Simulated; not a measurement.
CaI2 (CdI2 type, P-3m1), the unnamed program at the PBE level (PAW), all energies at zero smearing, with the estimated change up to a 700 eV cutoff added, with one set of potentials and settings (totals compare only within such a set). Cell of 3 atoms (1 Ca, 2 I): -16847.628 eV.

| element | reference phase | E (eV/atom) |
|---|---|---|
| Ca | Fm-3m, 1 atoms in the cell | -1816.8597 |
| I | Cmce, 4 atoms in the cell | -7512.9095 |

Formation energy per atom, worked out: (-16847.628 − 1×(-1816.8597) − 2×(-7512.9095))/3 = -1.650 eV/atom (-159 kJ per mol of atoms), at 0 K, without zero-point energy or fitted corrections.

Measured, for comparison: ΔH_f (eV/atom) -1.85 [room temperature; 298 K; as given in Amanda Wang, Ryan Kingsbury, Matthew McDermott et al., Scientific Reports (2021), doi:10.1038/s41598-021-94550-5] against -1.65. The calculation is for a static lattice.

The workflow started from a Materials Project entry (that database holds measured and hypothetical structures alike); the Crystallography Open Database files this formula in space group No. 164, but the cells were not matched. Its standing as an ambient phase is unchecked. Symmetry was held in the PBE relaxation; its stability against distortions is not shown here. The volume lies over 15 % above that of the usual cell of this phase: another minimum, or an error of the functional. A crystal of weakly bound layers computed without a dispersion correction: the cell and the soft elastic constants depend strongly on that. The references are the lowest solids computed at this level, not always the standard phases. Scalar-relativistic: spin–orbit coupling is off unless named, which matters more the heavier the elements.

Potentials: the later of the program's two PAW sets.
